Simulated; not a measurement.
# AlBHF (triplet): one geometry, many settings

Aim: run AlBHF (triplet) at one geometry under a spread of methods and options, and see what each costs and gives.

Computed with an electronic-structure code, Gaussian basis. Level: the settings change from run to run.

26 further runs of the same task are left out: 9 that didn't finish, 17 set aside as unsound or not needed.

### 1 What is computed

The geometry is a PBE0/def2-TZVP stationary point (not a proven minimum).

4 atoms, charge 0, spin multiplicity 3.

Atoms are counted from 1 here; the program's logs count them from 0.

Bond lengths: Al1–B2 2.110 Å, B2–F3 1.327 Å, B2–H4 1.205 Å. Angles: Al1–B2–F3 126.1°, Al1–B2–H4 112.4°, F3–B2–H4 121.5°.

### 2 CCSD on ROHF/def2-SVP

in.yaml

```yaml
crystal:
  periodic: [false, false, false]
  atoms:
    - {symbol: Al, position_ang: [0.000000, -0.075183, 1.427166]}
    - {symbol: B, position_ang: [0.000000, 0.523760, -0.596061]}
    - {symbol: F, position_ang: [0.000000, -0.282645, -1.649481]}
    - {symbol: H, position_ang: [0.000000, 1.722317, -0.719901]}
basis:
  gaussian: {orbitals: def2-SVP, point_charges: [{charge: 0.50, position_ang: [4.743, 0.579, 0.834]}]}
magnetization: {spin_polarized: false, initial_magnetization: 2}
correlation: {method: ccsd, electrons: outside_noble_gas, diis_vectors: 2}
```

Started as:

```
dft run in.yaml --threads 1 --pin off --events-out ev --progress --plain --max-ram 2393MiB
```

Output:

```text
Functional definition: HF
  name "HF"
  cite "Fock, Z. Phys. 61, 126 (1930) doi:10.1007/BF01340294"
  parent pbe
  exchange = exact_x
  correlation = 0
480 factors; integrals over basis functions are off by at most 1.4e-3 eV
mean field evaluation 1: about -9968.6313 eV, gradient 2.1e1 eV
mean field evaluation 2: about -9968.6759 eV, gradient 2.1e1 eV
mean field evaluation 4: about -9970.2301 eV, gradient 2.1e0 eV
mean field evaluation 8: about -9970.3592 eV, gradient 8.0e-1 eV
mean field evaluation 16: about -9970.4780 eV, gradient 2.2e-3 eV
mean field evaluation 32: about -9970.4756 eV, gradient 1.6e-1 eV
mean field evaluation 64: about -9969.8409 eV, gradient 5.7e-1 eV
mean field evaluation 96: about -9966.7476 eV, gradient 1.1e-1 eV
mean field evaluation 128: about -9966.1645 eV, gradient 3.3e-2 eV
mean field evaluation 160: about -9969.8473 eV, gradient 1.9e-3 eV
mean field evaluation 192: about -9966.7497 eV, gradient 2.2e-3 eV
mean field evaluation 224: about -9967.5971 eV, gradient 2.6e-3 eV
mean field -9970.47797026 eV, -366.4083071745 hartree, gradient 2.3e-6 eV, S^2 2.000000; 6 other end points of the search recorded, 0 dependent functions left out
mean field evaluation 256: about -9970.4324 eV, gradient 2.8e0 eV
determinant -9970.47797026 eV, -366.4083071745 hartree, with singles and doubles -9979.28254327 eV, -366.7318692647 hartree
determinant -9969.84734291 eV, -366.3851320469 hartree, with singles and doubles -9978.43661521 eV, -366.7007819818 hartree
determinant -9967.59713140 eV, -366.3024382989 hartree, with singles and doubles -9976.91272904 eV, -366.6447801979 hartree
7 core orbitals not correlated: weight in the atoms' cores, before any rotation towards them, 1.000 or more for the frozen orbitals, at most 0.000 for the correlated occupied ones
reference -9970.47797026 eV, -366.4083071745 hartree; 8, 6 occupied and 36, 38 virtual orbitals, 480 factors
second order -8.05762511 eV of doubles, -0.03184103 eV of singles
cycle   1  -8.80754353 eV  change   -3.0e-3 eV  update   3.2e-3
cycle   2  -8.80722332 eV  change    3.2e-4 eV  update   2.1e-3
cycle   3  -8.80753547 eV  change   -3.1e-4 eV  update   1.4e-3
cycle   4  -8.80782438 eV  change   -2.9e-4 eV  update   6.2e-4
cycle   5  -8.80908798 eV  change   -1.3e-3 eV  update   4.2e-4
cycle   6  -8.80948709 eV  change   -4.0e-4 eV  update   2.1e-4
cycle   7  -8.80966638 eV  change   -1.8e-4 eV  update   1.2e-4
cycle   8  -8.80981114 eV  change   -1.4e-4 eV  update   9.1e-5
cycle   9  -8.80983678 eV  change   -2.6e-5 eV  update   6.8e-5
cycle  10  -8.80982169 eV  change    1.5e-5 eV  update   5.4e-5
cycle  11  -8.80979421 eV  change    2.7e-5 eV  update   4.2e-5
cycle  12  -8.80976492 eV  change    2.9e-5 eV  update   2.5e-5
cycle  13  -8.80974145 eV  change    2.3e-5 eV  update   1.5e-5
cycle  14  -8.80972396 eV  change    1.7e-5 eV  update   9.6e-6
cycle  15  -8.80971857 eV  change    5.4e-6 eV  update   6.4e-6
Total energy: -9979.28768883 eV, -366.7320583604 hartree
```

Run time: 3.9 s. Hardware: 1 thread of Arm Neoverse V1, shared host.

From the report: correlation -8.8097 eV; T1 0.042; largest double amplitude 0.11.

### 3 HF/cc-pVDZ

Edit in.yaml of step 2 so:

```diff
@@ -8,4 +8,6 @@
 basis:
-  gaussian: {orbitals: def2-SVP, point_charges: [{charge: 0.50, position_ang: [4.743, 0.579, 0.834]}]}
+  gaussian: {orbitals: cc-pVDZ}
 magnetization: {spin_polarized: false, initial_magnetization: 2}
-correlation: {method: ccsd, electrons: outside_noble_gas, diis_vectors: 2}
+hamiltonian: {xc: hf}
+accuracy: high
+output: {orbitals: {seedname: orbitals}}
```

The command is unchanged.

Output:

```text
Functional definition: HF
  name "HF"
  cite "Fock, Z. Phys. 61, 126 (1930) doi:10.1007/BF01340294"
  parent pbe
  exchange = exact_x
  correlation = 0
1071 factors; integrals over basis functions are off by at most 3.5e-9 eV
mean field evaluation 1: about -9973.6492 eV, gradient 2.1e1 eV
mean field evaluation 2: about -9973.7100 eV, gradient 2.1e1 eV
mean field evaluation 4: about -9975.2287 eV, gradient 2.0e0 eV
mean field evaluation 8: about -9975.3311 eV, gradient 6.9e-1 eV
mean field evaluation 16: about -9975.4495 eV, gradient 9.7e-2 eV
mean field evaluation 32: about -9975.2370 eV, gradient 1.1e0 eV
mean field evaluation 64: about -9974.8925 eV, gradient 1.1e0 eV
mean field -9975.45003247 eV, -366.5910270903 hartree, gradient 6.4e-8 eV, S^2 2.000000; 3 other end points of the search recorded, 0 dependent functions left out
reference -9975.45003247 eV, -366.5910270903 hartree; 15, 13 occupied and 36, 38 virtual orbitals, 1071 factors
Total energy: -9975.45003247 eV, -366.5910270903 hartree
```

Run time: 1.4 s. Hardware: 1 thread of Arm Neoverse V1, shared host.

### 4 NEVPT4(SD)(14,8)/6-31G

Edit in.yaml of step 3 so:

```diff
@@ -8,6 +8,5 @@
 basis:
-  gaussian: {orbitals: cc-pVDZ}
+  gaussian: {orbitals: 6-31G}
 magnetization: {spin_polarized: false, initial_magnetization: 2}
-hamiltonian: {xc: hf}
-accuracy: high
-output: {orbitals: {seedname: orbitals}}
+correlation: {method: fic_nevpt4_sd, electrons: outside_noble_gas, active_space: {window: {electrons: 14, orbitals: 8}}}
+scf: {lower_state_search: full}
```

Launched as before.

Output:

```text
Functional definition: HF
  name "HF"
  cite "Fock, Z. Phys. 61, 126 (1930) doi:10.1007/BF01340294"
  parent pbe
  exchange = exact_x
  correlation = 0
371 factors; integrals over basis functions are off by at most 2.5e-4 eV
mean field evaluation 1: about -9972.1482 eV, gradient 2.0e1 eV
mean field evaluation 2: about -9972.1514 eV, gradient 2.0e1 eV
mean field evaluation 4: about -9973.4914 eV, gradient 2.0e0 eV
mean field evaluation 8: about -9973.7520 eV, gradient 2.7e-1 eV
mean field evaluation 16: about -9973.2170 eV, gradient 3.5e-1 eV
mean field evaluation 32: about -9973.4633 eV, gradient 1.4e0 eV
mean field evaluation 64: about -9893.4590 eV, gradient 1.1e2 eV
mean field evaluation 96: about -9973.2668 eV, gradient 3.6e0 eV
mean field evaluation 128: about -9973.3906 eV, gradient 4.8e0 eV
mean field evaluation 160: about -9973.6310 eV, gradient 1.5e0 eV
mean field -9973.75341386 eV, -366.5286775065 hartree, gradient 1.3e-6 eV, S^2 2.000000; 12 other end points of the search recorded, 0 dependent functions left out
reference -9973.75341386 eV, -366.5286775065 hartree; 15, 13 occupied and 18, 20 virtual orbitals, 371 factors
state -9973.75403142 eV, -366.5287002013 hartree
state -9973.75403142 eV, -366.5287002013 hartree; corrected -9979.24703998 eV, -366.7305645428 hartree
Total energy: -9979.24703998 eV, -366.7305645428 hartree
```

It took 1.8 s on 1 thread of Arm Neoverse V1, shared host.

From the report: 24 determinants; active occupations 2.00, 2.00, 2.00, 2.00, 2.00, 2.00, 1.00, 1.00.

### 5 MP2 on ROHF/cc-pVDZ

Edit in.yaml of step 4 so:

```diff
@@ -8,5 +8,5 @@
 basis:
-  gaussian: {orbitals: 6-31G}
+  gaussian: {orbitals: cc-pVDZ}
 magnetization: {spin_polarized: false, initial_magnetization: 2}
-correlation: {method: fic_nevpt4_sd, electrons: outside_noble_gas, active_space: {window: {electrons: 14, orbitals: 8}}}
-scf: {lower_state_search: full}
+hamiltonian: {pseudopotentials: {relativity: scalar}}
+correlation: {method: mp2, electrons: outside_noble_gas}
```

The command is unchanged.

Output:

```text
Functional definition: HF
  name "HF"
  cite "Fock, Z. Phys. 61, 126 (1930) doi:10.1007/BF01340294"
  parent pbe
  exchange = exact_x
  correlation = 0
484 factors; integrals over basis functions are off by at most 1.3e-3 eV
mean field evaluation 1: about -9986.7534 eV, gradient 2.1e1 eV
mean field evaluation 2: about -9986.8323 eV, gradient 2.1e1 eV
mean field evaluation 4: about -9988.3505 eV, gradient 2.0e0 eV
mean field evaluation 8: about -9988.4521 eV, gradient 6.8e-1 eV
mean field evaluation 16: about -9988.5680 eV, gradient 9.7e-2 eV
mean field evaluation 32: about -9988.0793 eV, gradient 1.3e-6 eV
mean field evaluation 64: about -9988.0792 eV, gradient 4.5e-2 eV
mean field -9988.56850916 eV, -367.0731222166 hartree, gradient 3.4e-6 eV, S^2 2.000000; 6 other end points of the search recorded, 0 dependent functions left out
mean field evaluation 96: about -9988.4489 eV, gradient 2.0e0 eV
7 core orbitals not correlated: weight in the atoms' cores, before any rotation towards them, 1.000 or more for the frozen orbitals, at most 0.000 for the correlated occupied ones
reference -9988.56850916 eV, -367.0731222166 hartree; 8, 6 occupied and 36, 38 virtual orbitals, 484 factors
second order -8.16334867 eV of doubles, -0.03900830 eV of singles
Total energy: -9996.77086612 eV, -367.3745532752 hartree
Relativity: scalar
```

It took 1.5 s on 1 thread of Arm Neoverse V1, shared host.

### 6 CCSD/cc-pVDZ

Edit in.yaml of step 5 so:

```diff
@@ -10,3 +10,4 @@
 magnetization: {spin_polarized: false, initial_magnetization: 2}
-hamiltonian: {pseudopotentials: {relativity: scalar}}
-correlation: {method: mp2, electrons: outside_noble_gas}
+hamiltonian: {xc: {name: PBE}}
+correlation: {method: ccsd, electrons: valence}
+scf: {omitted_lower_state_checks: [cluster_reference]}
```

Same command.

Output:

```text
Functional definition: PBE
  name "PBE"
  cite "Perdew, Burke & Ernzerhof, Phys. Rev. Lett. 77, 3865 (1996) doi:10.1103/PhysRevLett.77.3865"
  parent pbe
  parameter kappa = 0.804
  parameter beta = 0.06672455060314922
  exchange = pbe_x(kappa = kappa, mu = beta*pi^2/3)
  correlation = pbe_c(beta = beta)
these checks for a lower state are left out or cut short: cluster_reference
484 factors; integrals over basis functions are off by at most 1.3e-3 eV
mean field evaluation 1: about -9992.1897 eV, gradient 3.4e1 eV
mean field evaluation 2: about -9992.1874 eV, gradient 3.4e1 eV
mean field evaluation 4: about -9994.5448 eV, gradient 2.4e1 eV
mean field evaluation 8: about -9997.5668 eV, gradient 2.1e-1 eV
mean field evaluation 16: about -9997.5667 eV, gradient 2.0e-4 eV
mean field evaluation 32: about -9996.7217 eV, gradient 8.6e-1 eV
mean field evaluation 64: about -9963.6565 eV, gradient 5.0e1 eV
mean field -9997.56669884 eV, -367.4037995883 hartree, gradient 8.9e-7 eV, S^2 2.000000; 5 other end points of the search recorded, 0 dependent functions left out
7 core orbitals not correlated: weight in the atoms' cores, before any rotation towards them, 1.000 or more for the frozen orbitals, at most 0.000 for the correlated occupied ones
reference -9974.60344895 eV, -366.5599157200 hartree; 8, 6 occupied and 36, 38 virtual orbitals, 484 factors
second order -8.94737445 eV of doubles, -0.56915362 eV of singles
cycle   1  -9.22221829 eV  change    2.7e-1 eV  update   1.1e-1
cycle   2  -9.55202075 eV  change   -3.3e-1 eV  update   5.3e-2
cycle   3  -9.64791533 eV  change   -9.6e-2 eV  update   1.6e-2
cycle   4  -9.65739545 eV  change   -9.5e-3 eV  update   6.5e-3
cycle   5  -9.65782960 eV  change   -4.3e-4 eV  update   3.4e-3
cycle   6  -9.65858143 eV  change   -7.5e-4 eV  update   1.7e-3
cycle   7  -9.65835234 eV  change    2.3e-4 eV  update   8.9e-4
cycle   8  -9.65838421 eV  change   -3.2e-5 eV  update   4.5e-4
cycle   9  -9.65847975 eV  change   -9.6e-5 eV  update   1.8e-4
cycle  10  -9.65840726 eV  change    7.2e-5 eV  update   7.2e-5
cycle  11  -9.65839740 eV  change    9.9e-6 eV  update   3.7e-5
cycle  12  -9.65839785 eV  change   -4.4e-7 eV  update   1.6e-5
Total energy: -9984.26184680 eV, -366.9148552942 hartree
Checks for a lower state left out: cluster_reference
```

Run time: 6 s. Hardware: 1 thread of Arm Neoverse V1, shared host.

From the report: correlation -9.6584 eV; T1 0.028; largest double amplitude 0.10. The orbitals are Kohn-Sham ones, so correlation energy and T1 don't compare with those on Hartree-Fock orbitals.

### 7 HF/6-31G*

Edit in.yaml of step 6 so:

```diff
@@ -8,6 +8,6 @@
 basis:
-  gaussian: {orbitals: cc-pVDZ}
+  gaussian: {orbitals: "6-31G*"}
 magnetization: {spin_polarized: false, initial_magnetization: 2}
-hamiltonian: {xc: {name: PBE}}
-correlation: {method: ccsd, electrons: valence}
-scf: {omitted_lower_state_checks: [cluster_reference]}
+hamiltonian: {xc: hf}
+scf: {lower_state_search: off}
+output: {orbitals: {seedname: orbitals}}
```

The command is unchanged.

Output:

```text
Functional definition: HF
  name "HF"
  cite "Fock, Z. Phys. 61, 126 (1930) doi:10.1007/BF01340294"
  parent pbe
  exchange = exact_x
  correlation = 0
these checks for a lower state are left out or cut short: stability, starts, cluster_reference, orbital_swaps, neighbouring_geometries, increment
463 factors; integrals over basis functions are off by at most 9.2e-4 eV
mean field evaluation 1: about -9973.2943 eV, gradient 2.1e1 eV
mean field evaluation 2: about -9973.3211 eV, gradient 2.1e1 eV
mean field evaluation 4: about -9974.7166 eV, gradient 2.2e0 eV
mean field evaluation 8: about -9974.8388 eV, gradient 8.0e-1 eV
mean field evaluation 16: about -9974.9513 eV, gradient 1.9e-4 eV
mean field -9974.95125844 eV, -366.5726974829 hartree, gradient 3.0e-6 eV, S^2 2.000000; 0 other end points of the search recorded, 0 dependent functions left out
reference -9974.95125844 eV, -366.5726974829 hartree; 15, 13 occupied and 36, 38 virtual orbitals, 463 factors
Total energy: -9974.95125844 eV, -366.5726974829 hartree
Checks for a lower state left out: stability, starts, cluster_reference, orbital_swaps, neighbouring_geometries, increment
```

Run time: 0.3 s. Hardware: 1 thread of Arm Neoverse V1, shared host.

(Part 1 of 2 ends here.)
